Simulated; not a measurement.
# NH2O (quartet): correlated methods under varied settings at distance O1–H3 along a hydrogen transfer = 0.892 Å

Aim: run NH2O (quartet) at one geometry under a spread of methods and options, and see what each costs and gives.

Computed with an electronic-structure code, Gaussian basis. Level: the settings change from run to run.

6 further runs of the same task are left out: 6 that didn't finish.

## Step 1: What is computed

The geometry derives from fragments relaxed apart (PBE0/def2-TZVP) and kept rigid, so it is no stationary point. A hydrogen atom is moved between rigid fragments.

4 atoms, charge 0, spin multiplicity 4.

Atoms are counted from 1 here; the program's logs count them from 0.

Bond lengths: O1–H2 0.960 Å, O1–H3 0.892 Å. Angles: H2–O1–H3 105.1°.

## Step 2: BCCD(T) on UHF/cc-pVDZ

in.yaml reads:

```yaml
crystal:
  periodic: [false, false, false]
  atoms:
    - {symbol: O, position_ang: [-1.000463, -0.029165, 0.000000]}
    - {symbol: H, position_ang: [-1.249773, 0.897410, 0.000000]}
    - {symbol: H, position_ang: [-0.108463, -0.029165, 0.000000]}
    - {symbol: N, position_ang: [1.240537, -0.029165, 0.000000]}
basis:
  gaussian: {orbitals: cc-pVDZ}
magnetization: {spin_polarized: true, initial_magnetization: 3}
correlation: {method: bccd_t, electrons: outside_noble_gas}
```

The run is started by

```
dft run in.yaml --threads 1 --pin off --events-out ev --progress --plain --max-ram 2393MiB
```

Standard output:

```text
Functional definition: HF
  name "HF"
  cite "Fock, Z. Phys. 61, 126 (1930) doi:10.1007/BF01340294"
  parent pbe
  exchange = exact_x
  correlation = 0
352 factors; integrals over basis functions are off by at most 1.4e-3 eV
mean field evaluation 1: about -3545.0601 eV, gradient 2.3e1 eV
mean field evaluation 2: about -3545.0889 eV, gradient 2.3e1 eV
mean field evaluation 4: about -3547.3887 eV, gradient 2.6e0 eV
mean field evaluation 8: about -3547.4733 eV, gradient 1.4e-1 eV
mean field evaluation 16: about -3546.7815 eV, gradient 1.2e1 eV
mean field -3547.47359256 eV, -130.3672499625 hartree, gradient 4.7e-6 eV, S^2 3.757897; 0 other end points of the search recorded, 0 dependent functions left out
2 core orbitals not correlated: weight in the atoms' cores, before any rotation towards them, 1.000 or more for the frozen orbitals, at most 0.000 for the correlated occupied ones
reference -3547.47359256 eV, -130.3672499625 hartree; 8, 5 occupied and 28, 31 virtual orbitals, 352 factors
second order -7.60662378 eV of doubles, -0.00000000 eV of singles
cycle   1  -8.06845555 eV  change   -4.6e-1 eV  update   5.1e-2
cycle   2  -8.25065229 eV  change   -1.8e-1 eV  update   1.6e-2
cycle   3  -8.28432345 eV  change   -3.4e-2 eV  update   1.0e-2
cycle   4  -8.28211421 eV  change    2.2e-3 eV  update   4.5e-3
cycle   5  -8.27980475 eV  change    2.3e-3 eV  update   2.3e-3
cycle   6  -8.27927990 eV  change    5.2e-4 eV  update   8.0e-4
cycle   7  -8.27916351 eV  change    1.2e-4 eV  update   2.3e-4
cycle   8  -8.27917418 eV  change   -1.1e-5 eV  update   8.5e-5
cycle   9  -8.27916775 eV  change    6.4e-6 eV  update   3.9e-5
cycle  10  -8.27916500 eV  change    2.8e-6 eV  update   1.4e-5
perturbative correction -0.13614111 eV, -0.0050030934 hartree
Total energy: -3555.88889866 eV, -130.6765067577 hartree
```

Run time: 2 s. Hardware: 1 thread of Intel Xeon Platinum 8259CL at 2.50GHz, shared host.

From the report: ⟨S²⟩ of the determinant 3.758 (pure quartet: 3.75); correlation -8.4153 eV; largest double amplitude 0.04.

## Step 3: CCSD on ROHF/6-31G*

Changes to in.yaml since step 2:

```diff
@@ -8,4 +8,6 @@
 basis:
-  gaussian: {orbitals: cc-pVDZ}
-magnetization: {spin_polarized: true, initial_magnetization: 3}
-correlation: {method: bccd_t, electrons: outside_noble_gas}
+  gaussian: {orbitals: "6-31G*"}
+magnetization: {spin_polarized: false, initial_magnetization: 3}
+correlation: {method: ccsd, electrons: all}
+accuracy: high
+output: {forces: true}
```

The command is unchanged.

Standard output (excerpt; [...] marks lines left out):

```text
Functional definition: HF
  name "HF"
  cite "Fock, Z. Phys. 61, 126 (1930) doi:10.1007/BF01340294"
  parent pbe
[...]
616 factors; integrals over basis functions are off by at most 2.3e-9 eV
[...]
mean field -3546.69538387 eV, -130.3386513209 hartree, gradient 2.7e-8 eV, S^2 3.750000; 0 other end points of the search recorded, 0 dependent functions left out
[...]
reference -3546.69538387 eV, -130.3386513209 hartree; 10, 7 occupied and 24, 27 virtual orbitals, 616 factors
second order -7.30073540 eV of doubles, -0.07810512 eV of singles
cycle   1  -7.82340676 eV  change   -4.4e-1 eV  update   5.3e-2
[...]
cycle  23  -8.04732295 eV  change   7.9e-10 eV  update  4.6e-10
[...]
Total energy: -3554.74270683 eV, -130.6343849847 hartree
Atom 0 at    -1.000463    -0.029165     0.000000 Å, force    -6.858690    -0.291940     0.000000 eV/Å
Atom 1 at    -1.249773     0.897410     0.000000 Å, force    -0.269570     0.443038    -0.000000 eV/Å
Atom 2 at    -0.108463    -0.029165     0.000000 Å, force     3.071706    -0.147730     0.000000 eV/Å
Atom 3 at     1.240537    -0.029165     0.000000 Å, force     4.056554    -0.003368    -0.000000 eV/Å
Dipole moment:     0.261597     0.351258     0.000000 e Å
```

It took 5.5 s on 1 thread of Intel Xeon Platinum 8259CL at 2.50GHz, shared host.

From the report: correlation -8.0473 eV; T1 0.015; largest double amplitude 0.05.

## Step 4: NEVPT2(3,7)/cc-pVDZ

Changes to in.yaml since step 3:

```diff
@@ -8,6 +8,5 @@
 basis:
-  gaussian: {orbitals: "6-31G*"}
+  gaussian: {orbitals: cc-pVDZ}
 magnetization: {spin_polarized: false, initial_magnetization: 3}
-correlation: {method: ccsd, electrons: all}
-accuracy: high
-output: {forces: true}
+correlation: {method: sc_nevpt2, electrons: outside_noble_gas, active_space: {window: {electrons: 3, orbitals: 7}, states: [{multiplicity: 4, weights: [1, 0.5, 1]}], root: 2}}
+scf: {lower_state_search: off}
```

The command is unchanged.

Standard output (excerpt; [...] marks lines left out):

```text
Functional definition: HF
  name "HF"
  cite "Fock, Z. Phys. 61, 126 (1930) doi:10.1007/BF01340294"
  parent pbe
[...]
647 factors; integrals over basis functions are off by at most 2.2e-7 eV
[...]
mean field -3547.35723298 eV, -130.3629738268 hartree, gradient 1.2e-6 eV, S^2 3.750000; 0 other end points of the search recorded, 0 dependent functions left out
reference -3547.35723298 eV, -130.3629738268 hartree; 10, 7 occupied and 28, 31 virtual orbitals, 647 factors
state -3546.79105140 eV, -130.3421670375 hartree
state -3534.63653248 eV, -129.8954967061 hartree
state -3533.30307920 eV, -129.8464932017 hartree
state -3546.79105140 eV, -130.3421670375 hartree; corrected -3554.93628411 eV, -130.6414988187 hartree
state -3534.63653248 eV, -129.8954967061 hartree; corrected -3543.13296601 eV, -130.2077348792 hartree
state -3533.30307920 eV, -129.8464932017 hartree; corrected -3541.60545913 eV, -130.1516000366 hartree
Total energy: -3541.60545913 eV, -130.1516000366 hartree
Checks for a lower state left out: stability, starts, cluster_reference, orbital_swaps, neighbouring_geometries, increment
```

Run time: 1.6 s. Hardware: 1 thread of Intel Xeon Platinum 8259CL at 2.50GHz, shared host.

From the report: 20 determinants; active occupations (of the averaged states) 0.99, 0.79, 0.60, 0.60, 0.01, 0.01, 0.00.

## Step 5: CCSD(T) on UHF/6-31++G**

in.yaml reads:

```yaml
crystal:
  periodic: [false, false, false]
  atoms:
    - {symbol: O, position_ang: [-1.000463, -0.029165, 0.000000]}
    - {symbol: H, position_ang: [-1.249773, 0.897410, 0.000000]}
    - {symbol: H, position_ang: [-0.108463, -0.029165, 0.000000]}
    - {symbol: N, position_ang: [1.240537, -0.029165, 0.000000]}
basis:
  gaussian: {orbitals: "6-31++G**"}
magnetization: {spin_polarized: true, initial_magnetization: 3}
correlation: {method: ccsd_t, electrons: valence}
scf: {omitted_lower_state_checks: [cluster_reference]}
output: {forces: true}
```

Launched as before.

Standard output (excerpt; [...] marks lines left out):

```text
Functional definition: HF
  name "HF"
  cite "Fock, Z. Phys. 61, 126 (1930) doi:10.1007/BF01340294"
  parent pbe
[...]
456 factors; integrals over basis functions are off by at most 1.0e-3 eV
[...]
mean field -3547.42528878 eV, -130.3654748314 hartree, gradient 5.5e-6 eV, S^2 3.759942; 0 other end points of the search recorded, 0 dependent functions left out
2 core orbitals not correlated: weight in the atoms' cores, before any rotation towards them, 1.000 or more for the frozen orbitals, at most 0.000 for the correlated occupied ones
reference -3547.42528878 eV, -130.3654748314 hartree; 8, 5 occupied and 40, 43 virtual orbitals, 456 factors
second order -7.65725303 eV of doubles, -0.00000000 eV of singles
cycle   1  -8.05114283 eV  change   -3.9e-1 eV  update   6.3e-2
[...]
cycle  12  -8.30745959 eV  change   -8.6e-7 eV  update   4.5e-6
perturbative correction -0.14501394 eV, -0.0053291641 hartree
[...]
Total energy: -3555.87776232 eV, -130.6760975046 hartree
Atom 0 at    -1.000463    -0.029165     0.000000 Å, force    -6.934539    -0.019429    -0.000000 eV/Å
Atom 1 at    -1.249773     0.897410     0.000000 Å, force    -0.283222     0.195720     0.000000 eV/Å
Atom 2 at    -0.108463    -0.029165     0.000000 Å, force     3.354535    -0.134499    -0.000000 eV/Å
Atom 3 at     1.240537    -0.029165     0.000000 Å, force     3.863227    -0.041791     0.000000 eV/Å
Dipole moment:     0.275334     0.358790    -0.000000 e Å
Checks for a lower state left out: cluster_reference
```

Run time: 8.5 s. Hardware: 1 thread of Intel Xeon Platinum 8259CL at 2.50GHz, shared host.

From the report: ⟨S²⟩ of the determinant 3.760 (pure quartet: 3.75); correlation -8.4525 eV; T1 0.014; largest double amplitude 0.04.

## Step 6: BCCD on UHF/6-31G

Changes to in.yaml since step 5:

```diff
@@ -8,6 +8,5 @@
 basis:
-  gaussian: {orbitals: "6-31++G**"}
+  gaussian: {orbitals: 6-31G}
 magnetization: {spin_polarized: true, initial_magnetization: 3}
-correlation: {method: ccsd_t, electrons: valence}
-scf: {omitted_lower_state_checks: [cluster_reference]}
-output: {forces: true}
+correlation: {method: bccd, electrons: valence}
+scf: {lower_state_search: off}
```

Launched as before.

Standard output (excerpt; [...] marks lines left out):

```text
Functional definition: HF
  name "HF"
  cite "Fock, Z. Phys. 61, 126 (1930) doi:10.1007/BF01340294"
  parent pbe
[...]
271 factors; integrals over basis functions are off by at most 3.1e-4 eV
[...]
mean field -3546.03411238 eV, -130.3143500415 hartree, gradient 3.4e-6 eV, S^2 3.758252; 0 other end points of the search recorded, 0 dependent functions left out
2 core orbitals not correlated: weight in the atoms' cores, before any rotation towards them, 1.000 or more for the frozen orbitals, at most 0.000 for the correlated occupied ones
reference -3546.03411238 eV, -130.3143500415 hartree; 8, 5 occupied and 12, 15 virtual orbitals, 271 factors
second order -4.23333091 eV of doubles, -0.00000000 eV of singles
cycle   1  -4.43627186 eV  change   -2.0e-1 eV  update   4.8e-2
[...]
cycle  10  -4.61066356 eV  change    2.6e-7 eV  update   1.5e-5
Total energy: -3550.64477594 eV, -130.4837888023 hartree
Checks for a lower state left out: stability, starts, cluster_reference, orbital_swaps, neighbouring_geometries, increment
```

Wall time 0.63 s (1 thread of Intel Xeon Platinum 8259CL at 2.50GHz, shared host).

From the report: ⟨S²⟩ of the determinant 3.758 (pure quartet: 3.75); correlation -4.6107 eV; largest double amplitude 0.05.

## Step 7: CASCI(11,7)/6-31G

Changes to in.yaml since step 6:

```diff
@@ -9,4 +9,4 @@
   gaussian: {orbitals: 6-31G}
-magnetization: {spin_polarized: true, initial_magnetization: 3}
-correlation: {method: bccd, electrons: valence}
-scf: {lower_state_search: off}
+magnetization: {spin_polarized: false, initial_magnetization: 3}
+correlation: {active_space: {window: {electrons: 11, orbitals: 7}, fixed_orbitals: true, states: [{multiplicity: 4, weights: [1, 1]}]}}
+output: {forces: true}
```

The command is unchanged.

Standard output (excerpt; [...] marks lines left out):

```text
Functional definition: HF
  name "HF"
  cite "Fock, Z. Phys. 61, 126 (1930) doi:10.1007/BF01340294"
  parent pbe
[...]
442 factors; integrals over basis functions are off by at most 4.9e-8 eV
[...]
mean field -3545.91302593 eV, -130.3099001969 hartree, gradient 7.5e-7 eV, S^2 3.750000; 0 other end points of the search recorded, 0 dependent functions left out
reference -3545.91302593 eV, -130.3099001969 hartree; 10, 7 occupied and 12, 15 virtual orbitals, 442 factors
state -3545.91526895 eV, -130.3099826263 hartree
state -3535.44977180 eV, -129.9253826998 hartree
[...]
Total energy: -3540.68252038 eV, -130.1176826631 hartree
Atom 0 at    -1.000463    -0.029165     0.000000 Å, force    -7.074819     1.181726    -0.000000 eV/Å
Atom 1 at    -1.249773     0.897410     0.000000 Å, force    -0.633177    -0.421558     0.000000 eV/Å
Atom 2 at    -0.108463    -0.029165     0.000000 Å, force     4.694761    -0.750001     0.000000 eV/Å
Atom 3 at     1.240537    -0.029165     0.000000 Å, force     3.013235    -0.010167     0.000000 eV/Å
Dipole moment:     0.103173     0.448510    -0.000000 e Å
```

Wall time 0.57 s (1 thread of Intel Xeon Platinum 8259CL at 2.50GHz, shared host).

From the report: 20 determinants; active occupations (of the averaged states) 2.00, 2.00, 2.00, 1.50, 1.50, 1.00, 1.00.

## Step 8: FCI states/STO-3G

in.yaml reads:

```yaml
crystal:
  periodic: [false, false, false]
  atoms:
    - {symbol: O, position_ang: [-1.000463, -0.029165, 0.000000]}
    - {symbol: H, position_ang: [-1.249773, 0.897410, 0.000000]}
    - {symbol: H, position_ang: [-0.108463, -0.029165, 0.000000]}
    - {symbol: N, position_ang: [1.240537, -0.029165, 0.000000]}
basis:
  gaussian: {orbitals: STO-3G}
magnetization: {spin_polarized: false, initial_magnetization: 3}
hamiltonian: {pseudopotentials: {relativity: scalar}}
correlation: {active_space: {window: {electrons: 13, orbitals: 10}, states: [{multiplicity: 4, weights: [1, 1, 1, 1, 1]}], fixed_orbitals: true}}
scf: {lower_state_search: light}
```

The command is unchanged.

Standard output:

```text
Functional definition: HF
  name "HF"
  cite "Fock, Z. Phys. 61, 126 (1930) doi:10.1007/BF01340294"
  parent pbe
  exchange = exact_x
  correlation = 0
181 factors; integrals over basis functions are off by at most 3.5e-8 eV
mean field evaluation 1: about -3500.2308 eV, gradient 1.8e1 eV
mean field evaluation 2: about -3500.2808 eV, gradient 1.8e1 eV
mean field evaluation 4: about -3501.5821 eV, gradient 1.1e0 eV
mean field evaluation 8: about -3501.5881 eV, gradient 1.3e-3 eV
mean field -3501.58812393 eV, -128.6809900926 hartree, gradient 4.4e-6 eV, S^2 3.750000; 0 other end points of the search recorded, 0 dependent functions left out
reference -3501.58812393 eV, -128.6809900926 hartree; 10, 7 occupied and 2, 5 virtual orbitals, 181 factors
state -3502.94721077 eV, -128.7309356128 hartree
state -3497.21657263 eV, -128.5203385456 hartree
state -3495.01395734 eV, -128.4393939269 hartree
state -3495.00978991 eV, -128.4392407766 hartree
state -3494.63005013 eV, -128.4252855969 hartree
Total energy: -3496.96351616 eV, -128.5110388917 hartree
Relativity: scalar
```

Wall time 0.93 s (1 thread of Intel Xeon Platinum 8259CL at 2.50GHz, shared host).

## Step 9: BCCD/cc-pVDZ

in.yaml reads:

```yaml
crystal:
  periodic: [false, false, false]
  atoms:
    - {symbol: O, position_ang: [-1.000463, -0.029165, 0.000000]}
    - {symbol: H, position_ang: [-1.249773, 0.897410, 0.000000]}
    - {symbol: H, position_ang: [-0.108463, -0.029165, 0.000000]}
    - {symbol: N, position_ang: [1.240537, -0.029165, 0.000000]}
basis:
  gaussian: {orbitals: cc-pVDZ}
magnetization: {spin_polarized: true, initial_magnetization: 3}
hamiltonian: {xc: {name: PBE0}}
correlation: {method: bccd, electrons: all, diis_vectors: 1}
output: {forces: true}
```

The command is unchanged.

Standard output (excerpt; [...] marks lines left out):

```text
Functional definition: PBE0
  name "PBE0"
  cite "Adamo & Barone, J. Chem. Phys. 110, 6158 (1999) doi:10.1063/1.478522"
  cite "Perdew, Burke & Ernzerhof, Phys. Rev. Lett. 77, 3865 (1996) doi:10.1103/PhysRevLett.77.3865"
  parent pbe
[...]
352 factors; integrals over basis functions are off by at most 1.4e-3 eV
[...]
mean field -3560.26136629 eV, -130.8371919793 hartree, gradient 5.3e-6 eV, S^2 3.753830; 0 other end points of the search recorded, 0 dependent functions left out
reference -3547.15833060 eV, -130.3556642991 hartree; 10, 7 occupied and 28, 31 virtual orbitals, 352 factors
second order -8.01276731 eV of doubles, -0.22065953 eV of singles
cycle   1  -8.46860032 eV  change   -2.4e-1 eV  update   5.9e-2
[...]
cycle  21  -8.69617257 eV  change    8.3e-7 eV  update   7.8e-7
[...]
Total energy: -3555.85450316 eV, -130.6752427466 hartree
Atom 0 at    -1.000463    -0.029165     0.000000 Å, force    -6.801281    -0.239523    -0.000000 eV/Å
Atom 1 at    -1.249773     0.897410     0.000000 Å, force    -0.012904     0.212496    -0.000000 eV/Å
Atom 2 at    -0.108463    -0.029165     0.000000 Å, force     2.918075     0.014488    -0.000000 eV/Å
Atom 3 at     1.240537    -0.029165     0.000000 Å, force     3.896109     0.012538    -0.000000 eV/Å
Dipole moment:     0.253933     0.318509     0.000000 e Å
```

Run time: 7 s. Hardware: 1 thread of Intel Xeon Platinum 8259CL at 2.50GHz, shared host.

From the report: ⟨S²⟩ of the determinant 3.754 (pure quartet: 3.75); correlation -8.6962 eV; largest double amplitude 0.04.

## Step 10: The runs in one table

Where basis and cores are those of an earlier UCCSDT(Q)/cc-pVDZ run (-3555.9141 eV), and the state is the same kind, the miss against it is given.

| level | correlated | functions | energy (eV) | from UCCSDT(Q) (meV) | time |
| --- | --- | --- | --- | --- | --- |
| BCCD(T) on UHF/cc-pVDZ | outside noble gas | 38 | -3555.8889 | 25.2 | 2 s |
| CCSD on ROHF/6-31G* | all | 34 | -3554.7427 |  | 5.5 s |
| NEVPT2(3,7)/cc-pVDZ (excited root 2 of an average) | outside noble gas | 38 | -3541.6055 |  | 1.6 s |
| CCSD(T) on UHF/6-31++G** | valence | 50 | -3555.8778 |  | 8.5 s |
| BCCD on UHF/6-31G | valence | 22 | -3550.6448 |  | 0.63 s |
| CASCI(11,7)/6-31G (mean of several states) |  | 22 | -3540.6825 |  | 0.57 s |
| FCI states/STO-3G (several states, relativity set) | outside noble gas | 12 | -3496.9635 |  | 0.93 s |
| BCCD/cc-pVDZ (on PBE0 orbitals) | all | 38 | -3555.8545 |  | 7 s |

## Step 11: Summary of results

| quantity | value |
| --- | --- |
| runs | 8 |
| quickest | CASCI(11,7)/6-31G (mean of several states), 0.57 s |
| slowest | CCSD(T) on UHF/6-31++G**, 8.5 s |

In words: Total energies in different bases, with other cores or another treatment of relativity can't be set against each other. CCSD(T) on UHF/6-31++G** took 15 times as long as CASCI(11,7)/6-31G (mean of several states); the jobs differ in more than the method.
